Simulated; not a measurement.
According to plane-wave PAW LDA, TiPbO3 in the cubic perovskite structure (Pm-3m) relaxes to a = 3.885 Å. Ti has 6 nearest neighbours from 1.94 Å (octahedral); Pb has 12 nearest neighbours from 2.75 Å (cuboctahedral). Its formation energy from the elements is -2428 meV/atom, with no fitted shifts.

The Kohn–Sham gap is 1.52 eV (smallest direct gap 1.52 eV). The valence maximum lies at X and the conduction minimum at Γ. The hole mass is 0.21, 0.73, 0.73 mₑ (principal values).

An equation-of-state fit gives a bulk modulus of 206 GPa. The relaxed-ion elastic constants in GPa are C11 = 348, C12 = 135, C44 = 105. The elastic constants imply a Debye temperature near 512 K. Perturbation theory gives ε∞ = 8.58. Born charges are Ti +7.22, Pb +3.91, O -3.71 e. The phonon dispersion is unstable, down to 145i cm⁻¹. Without the LO–TO term the highest mode at Γ lies at 505 cm⁻¹.

Measured, for comparison: a (Å) 3.930 [0 K or low temperature; 0 K; as given in D. I. Bilc, R. Orlando, R. Shaltaf et al., Physical Review B (2008), arXiv:0805.0753] against 3.885. The calculation is for a static lattice.

This is a known high-temperature phase of the composition, computed here at zero pressure and temperature. The cell was relaxed with LDA under the symmetry of its start. The run is not spin-polarised. The references are the lowest solids computed at this level, not always the standard phases (solids in place of the gases). Spin–orbit coupling is left out wherever it is not named.

Potentials: the earlier of the program's two PAW sets. The files were generated under PBE; for other functionals the program regenerates the frozen cores, and for LDA and PBEsol the local potential too.
